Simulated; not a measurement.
**C2H5N: one molecule under many settings**

Aim: run C2H5N under a spread of inputs, and see what each costs and gives.

Program: an electronic-structure code, Gaussian basis. Level of theory: the settings change from run to run. These are calculated values, not measurements.

### 1 The relaxed structure

An earlier PBE0-D4 in a triple-zeta def2 set relaxation fixed the geometry.

8 atoms, charge 0, spin multiplicity 1.

Atoms are counted from 1 here; the program's logs count them from 0.

Bond lengths: C1–C2 1.493 Å, C1–H4 1.094 Å, C1–H5 1.092 Å, C1–H6 1.094 Å, C2–N3 1.263 Å, C2–H7 1.095 Å, N3–H8 1.023 Å. Angles: C2–C1–H4 110.3°, C2–C1–H5 111.6°, C2–C1–H6 110.3°, H4–C1–H5 109.0°, H4–C1–H6 106.6°, H5–C1–H6 109.0°, C1–C2–N3 127.9°, C1–C2–H7 115.5°, N3–C2–H7 116.6°, C2–N3–H8 110.6°.

### 2 PBE-QIDH/cc-pVDZ

Set apart from the defaults: high accuracy.

The input, in.yaml:

```yaml
crystal:
  periodic: [false, false, false]
  atoms:
    - {symbol: C, position_ang: [-0.471237, 0.591918, -0.316012]}
    - {symbol: C, position_ang: [0.663095, -0.171006, 0.284328]}
    - {symbol: N, position_ang: [0.697827, -1.394971, 0.593586]}
    - {symbol: H, position_ang: [-0.168376, 1.032767, -1.270717]}
    - {symbol: H, position_ang: [-1.342334, -0.045425, -0.480240]}
    - {symbol: H, position_ang: [-0.756718, 1.422792, 0.336430]}
    - {symbol: H, position_ang: [1.571915, 0.409661, 0.476491]}
    - {symbol: H, position_ang: [-0.194161, -1.845738, 0.376134]}
basis:
  gaussian: {orbitals: cc-pVDZ}
hamiltonian: {xc: {name: PBE-QIDH}}
accuracy: high
```

On the command line:

```
$ dft run in.yaml --threads 2 --pin off --events-out ev --progress --plain --max-ram 32768MiB --backend cpu
```

The log of the run:

```text
Functional definition: PBE-QIDH
  name "PBE-QIDH"
  cite "Brémond, Sancho-García, Pérez-Jiménez & Adamo, J. Chem. Phys. 141, 031101 (2014) doi:10.1063/1.4890314"
  cite "Perdew, Burke & Ernzerhof, Phys. Rev. Lett. 77, 3865 (1996) doi:10.1103/PhysRevLett.77.3865"
  parameter a = 3^(-1/3)
  parameter c = 1/3
  exchange = (1 - a)*pbe_x + a*exact_x
  correlation = (1 - c)*pbe_c + c*(mp2_os + mp2_ss)
1612 factors; integrals over basis functions are off by at most 2.9e-9 eV
mean field evaluation 1: about -3632.1347 eV, gradient 3.3e1 eV
mean field evaluation 2: about -3632.1347 eV, gradient 3.3e1 eV
mean field evaluation 4: about -3634.6689 eV, gradient 4.1e0 eV
mean field evaluation 8: about -3634.7138 eV, gradient 8.4e-2 eV
mean field evaluation 16: about -3634.7138 eV, gradient 3.0e-6 eV
mean field -3634.71378921 eV, -133.5732680561 hartree, gradient 5.6e-8 eV, S^2 0.000000; 0 other end points of the search recorded, 0 dependent functions left out
3 core orbitals not correlated: weight in the atoms' cores, before any rotation towards them, 1.000 or more for the frozen orbitals, at most 0.000 for the correlated occupied ones
reference -3634.71379001 eV, -133.5732680853 hartree; 9, 9 occupied and 55, 55 virtual orbitals, 1612 factors
second order -13.68626598 eV of doubles, -0.00000000 eV of singles
Total energy: -3639.27587867 eV, -133.7409217513 hartree
```

Run time: 3.9 s. Hardware: 2 threads, shared host.

### 3 BLYP/def2-SVPD

Options: charge +1, multiplicity 2, high accuracy, the search for lower states set to full.

in.yaml: that of step 2 with these lines changed.

```diff
@@ -12,4 +12,8 @@
 basis:
-  gaussian: {orbitals: cc-pVDZ}
-hamiltonian: {xc: {name: PBE-QIDH}}
+  gaussian: {orbitals: def2-SVPD}
+total_charge: 1
+magnetization: {spin_polarized: true, initial_magnetization: 1}
+hamiltonian: {xc: {name: BLYP}}
 accuracy: high
+scf: {lower_state_search: full}
+output: {forces: true}
```

Same command.

The log of the run:

```text
Functional definition: BLYP
  name "BLYP"
  cite "Becke, Phys. Rev. A 38, 3098 (1988) doi:10.1103/PhysRevA.38.3098"
  cite "Lee, Yang & Parr, Phys. Rev. B 37, 785 (1988) doi:10.1103/PhysRevB.37.785"
  parameter beta = 0.0042
  parameter a = 0.04918
  parameter b = 0.132
  parameter c = 0.2533
  parameter d = 0.349
  exchange = b88_x(beta = beta)
  correlation = lyp_c(a = a, b = b, c = c, d = d)
2065 factors; integrals over basis functions are off by at most 3.3e-9 eV
mean field evaluation 1: about -3619.1252 eV, gradient 4.9e1 eV
mean field evaluation 2: about -3619.1213 eV, gradient 4.9e1 eV
mean field evaluation 4: about -3630.4108 eV, gradient 1.2e1 eV
mean field evaluation 8: about -3631.0255 eV, gradient 1.9e-1 eV
mean field evaluation 16: about -3631.0257 eV, gradient 5.7e-5 eV
mean field evaluation 32: about -3614.0396 eV, gradient 5.4e1 eV
mean field evaluation 64: about -3631.0257 eV, gradient 3.1e-5 eV
mean field evaluation 96: about -3631.0257 eV, gradient 7.7e-8 eV
mean field -3631.02572750 eV, -133.4377342878 hartree, gradient 5.0e-8 eV, S^2 0.755079; 6 other end points of the search recorded, 0 dependent functions left out
the calculation of the forces begins
reference -3631.02577869 eV, -133.4377361691 hartree; 12, 11 occupied and 88, 89 virtual orbitals, 2065 factors
Total energy: -3631.02577869 eV, -133.4377361691 hartree
Atom 0 at    -0.471237     0.591918    -0.316012 Å, force    -1.129100    -0.261782    -0.349787 eV/Å
Atom 1 at     0.663095    -0.171006     0.284328 Å, force     2.298495    -0.378855     0.933446 eV/Å
Atom 2 at     0.697827    -1.394971     0.593586 Å, force    -1.901045     2.213924    -1.232537 eV/Å
Atom 3 at    -0.168376     1.032767    -1.270717 Å, force     0.482298     0.083383    -0.452447 eV/Å
Atom 4 at    -1.342334    -0.045425    -0.480240 Å, force    -0.367039    -0.242332    -0.075649 eV/Å
Atom 5 at    -0.756718     1.422792     0.336430 Å, force     0.108807     0.330881     0.568219 eV/Å
Atom 6 at     1.571915     0.409661     0.476491 Å, force     0.634610     0.530967     0.103772 eV/Å
Atom 7 at    -0.194161    -1.845738     0.376134 Å, force    -0.127027    -2.276186     0.504983 eV/Å
Dipole moment:    -0.069096     0.030639    -0.032746 e Å
```

Wall time 15 s (2 threads, shared host).

Largest force 3.168 eV/Å, ⟨S²⟩ 0.755.

### 4 r2SCAN50/ANO-RCC-VTZP

This run has unrestricted orbitals, D3(BJ) with three-body dispersion.

in.yaml: that of step 3 with these lines changed.

```diff
@@ -12,8 +12,5 @@
 basis:
-  gaussian: {orbitals: def2-SVPD}
-total_charge: 1
-magnetization: {spin_polarized: true, initial_magnetization: 1}
-hamiltonian: {xc: {name: BLYP}}
-accuracy: high
-scf: {lower_state_search: full}
+  gaussian: {orbitals: ANO-RCC-VTZP}
+magnetization: {spin_polarized: true, initial_magnetization: 0}
+hamiltonian: {xc: {name: r2SCAN50}, dispersion: d3bjatm}
 output: {forces: true}
```

Launched as before.

The log of the run:

```text
Functional definition: r2SCAN50
  name "r2SCAN50"
  cite "Bursch, Neugebauer, Ehlert & Grimme, J. Chem. Phys. 156, 134105 (2022) doi:10.1063/5.0086040"
  cite "Furness, Kaplan, Ning, Perdew & Sun, J. Phys. Chem. Lett. 11, 8208 (2020) doi:10.1021/acs.jpclett.0c02405"
  cite "Furness, Kaplan, Ning, Perdew & Sun, J. Phys. Chem. Lett. 11, 9248 (2020) doi:10.1021/acs.jpclett.0c03077"
  parent r2scan
  parameter a = 0.5
  parameter k0 = 0.174
  parameter k1 = 0.065
  parameter a1 = 4.9479
  exchange = (1 - a)*r2scan_x(k0 = k0, k1 = k1, a1 = a1) + a*exact_x
  correlation = r2scan_c
1079 factors; their error is unknown
mean field evaluation 1: about -3640.8510 eV, gradient 3.1e1 eV
mean field evaluation 2: about -3642.0614 eV, gradient 2.7e1 eV
mean field evaluation 4: about -3645.1007 eV, gradient 1.4e0 eV
mean field evaluation 8: about -3645.1100 eV, gradient 2.0e-1 eV
mean field -3645.11016297 eV, -133.9553277447 hartree, gradient 8.7e-5 eV, S^2 0.000000; 0 other end points of the search recorded, 0 dependent functions left out
the calculation of the forces begins
reference -3645.11017267 eV, -133.9553281013 hartree; 12, 12 occupied and 148, 148 virtual orbitals, 1079 factors
Total energy: -3645.14527234 eV, -133.9566179903 hartree
Relativity: scalar
Atom 0 at    -0.471237     0.591918    -0.316012 Å, force    -0.089921     0.029705    -0.040099 eV/Å
Atom 1 at     0.663095    -0.171006     0.284328 Å, force     0.146115    -0.516829     0.178657 eV/Å
Atom 2 at     0.697827    -1.394971     0.593586 Å, force    -0.512598     0.675724    -0.351269 eV/Å
Atom 3 at    -0.168376     1.032767    -1.270717 Å, force    -0.078664    -0.157434     0.308262 eV/Å
Atom 4 at    -1.342334    -0.045425    -0.480240 Å, force     0.286742     0.195327     0.057516 eV/Å
Atom 5 at    -0.756718     1.422792     0.336430 Å, force     0.104816    -0.279162    -0.192747 eV/Å
Atom 6 at     1.571915     0.409661     0.476491 Å, force    -0.321814    -0.214687    -0.065903 eV/Å
Atom 7 at    -0.194161    -1.845738     0.376134 Å, force     0.465324     0.267356     0.105582 eV/Å
Dipole moment:    -0.329712     0.381153    -0.213116 e Å
```

Wall time 11 s (2 threads, shared host); peak memory 0.46 GiB.

Largest force 0.918 eV/Å, dipole 2.63 D, ⟨S²⟩ 0.000.

### 5 B3LYP5/6-31G

This run has charge +1, multiplicity 2, finite nuclei, relativity set to scalar.

in.yaml: that of step 4 with these lines changed.

```diff
@@ -12,5 +12,6 @@
 basis:
-  gaussian: {orbitals: ANO-RCC-VTZP}
-magnetization: {spin_polarized: true, initial_magnetization: 0}
-hamiltonian: {xc: {name: r2SCAN50}, dispersion: d3bjatm}
+  gaussian: {orbitals: 6-31G, nuclear_model: gaussian}
+total_charge: 1
+magnetization: {spin_polarized: true, initial_magnetization: 1}
+hamiltonian: {xc: {name: B3LYP5}, pseudopotentials: {relativity: scalar}}
 output: {forces: true}
```

The command is unchanged.

The log of the run:

```text
Functional definition: B3LYP5
  name "B3LYP5"
  cite "Stephens, Devlin, Chabalowski & Frisch, J. Phys. Chem. 98, 11623 (1994) doi:10.1021/j100096a001"
  cite "Becke, Phys. Rev. A 38, 3098 (1988) doi:10.1103/PhysRevA.38.3098"
  cite "Lee, Yang & Parr, Phys. Rev. B 37, 785 (1988) doi:10.1103/PhysRevB.37.785"
  cite "Vosko, Wilk & Nusair, Can. J. Phys. 58, 1200 (1980) doi:10.1139/p80-159"
  parameter a0 = 0.2
  parameter ax = 0.72
  parameter ac = 0.81
  exchange = (1 - a0 - ax)*slater_x + ax*b88_x + a0*exact_x
  correlation = (1 - ac)*vwn5_c + ac*lyp_c
546 factors; integrals over basis functions are off by at most 2.3e-4 eV
mean field evaluation 1: about -3625.8052 eV, gradient 3.9e1 eV
mean field evaluation 2: about -3625.1673 eV, gradient 4.0e1 eV
mean field evaluation 4: about -3633.0842 eV, gradient 2.5e0 eV
mean field evaluation 8: about -3633.2728 eV, gradient 3.1e-1 eV
mean field evaluation 16: about -3633.2742 eV, gradient 1.5e-4 eV
mean field -3633.27424624 eV, -133.5203658276 hartree, gradient 2.5e-5 eV, S^2 0.759261; 2 other end points of the search recorded, 0 dependent functions left out
the calculation of the forces begins
reference -3633.27440298 eV, -133.5203715878 hartree; 12, 11 occupied and 25, 26 virtual orbitals, 546 factors
Total energy: -3633.27440298 eV, -133.5203715878 hartree
Relativity: scalar
Atom 0 at    -0.471237     0.591918    -0.316012 Å, force    -1.054389    -0.297217    -0.313979 eV/Å
Atom 1 at     0.663095    -0.171006     0.284328 Å, force     3.056897     0.760163     0.935293 eV/Å
Atom 2 at     0.697827    -1.394971     0.593586 Å, force    -2.712126     1.863625    -1.444717 eV/Å
Atom 3 at    -0.168376     1.032767    -1.270717 Å, force     0.289318    -0.079506    -0.106084 eV/Å
Atom 4 at    -1.342334    -0.045425    -0.480240 Å, force    -0.137753     0.058594    -0.064690 eV/Å
Atom 5 at    -0.756718     1.422792     0.336430 Å, force     0.147545     0.014332     0.281726 eV/Å
Atom 6 at     1.571915     0.409661     0.476491 Å, force     0.126558     0.203988    -0.003071 eV/Å
Atom 7 at    -0.194161    -1.845738     0.376134 Å, force     0.283950    -2.523978     0.715523 eV/Å
Dipole moment:    -0.071256    -0.002935    -0.025408 e Å
```

It took 2.2 s on 2 threads, shared host.

Largest force 3.594 eV/Å, ⟨S²⟩ 0.759.

### 6 RPBE/ANO-RCC-VTZP

Options: D3(BJ) dispersion, high accuracy, the search for lower states set to light.

in.yaml: that of step 5 with these lines changed.

```diff
@@ -12,6 +12,5 @@
 basis:
-  gaussian: {orbitals: 6-31G, nuclear_model: gaussian}
-total_charge: 1
-magnetization: {spin_polarized: true, initial_magnetization: 1}
-hamiltonian: {xc: {name: B3LYP5}, pseudopotentials: {relativity: scalar}}
-output: {forces: true}
+  gaussian: {orbitals: ANO-RCC-VTZP}
+hamiltonian: {xc: {name: RPBE}, dispersion: d3bj}
+accuracy: high
+scf: {lower_state_search: light}
```

The command is unchanged.

The log of the run:

```text
Functional definition: RPBE
  name "RPBE"
  cite "Hammer, Hansen & Nørskov, Phys. Rev. B 59, 7413 (1999) doi:10.1103/PhysRevB.59.7413"
  cite "Perdew, Burke & Ernzerhof, Phys. Rev. Lett. 77, 3865 (1996) doi:10.1103/PhysRevLett.77.3865"
  parameter kappa = 0.804
  parameter beta = 0.06672455060314922
  exchange = rpbe_x(kappa = kappa, mu = beta*pi^2/3)
  correlation = pbe_c(beta = beta)
3051 factors; integrals over basis functions are off by at most 2.9e-9 eV
mean field evaluation 1: about -3638.5278 eV, gradient 6.7e1 eV
mean field evaluation 2: about -3613.0220 eV, gradient 1.1e2 eV
mean field evaluation 4: about -3648.0369 eV, gradient 1.5e1 eV
mean field evaluation 8: about -3648.5109 eV, gradient 2.2e-1 eV
mean field evaluation 16: about -3648.5110 eV, gradient 1.3e-5 eV
mean field -3648.51104542 eV, -134.0803078696 hartree, gradient 5.4e-8 eV, S^2 0.000000; 0 other end points of the search recorded, 0 dependent functions left out
reference -3648.51105194 eV, -134.0803081093 hartree; 12, 12 occupied and 148, 148 virtual orbitals, 3051 factors
Total energy: -3649.09391324 eV, -134.1017278670 hartree
Relativity: scalar
```

Wall time 45 s (2 threads, shared host); peak memory 0.66 GiB.

(Continued in part 2 of 2.)
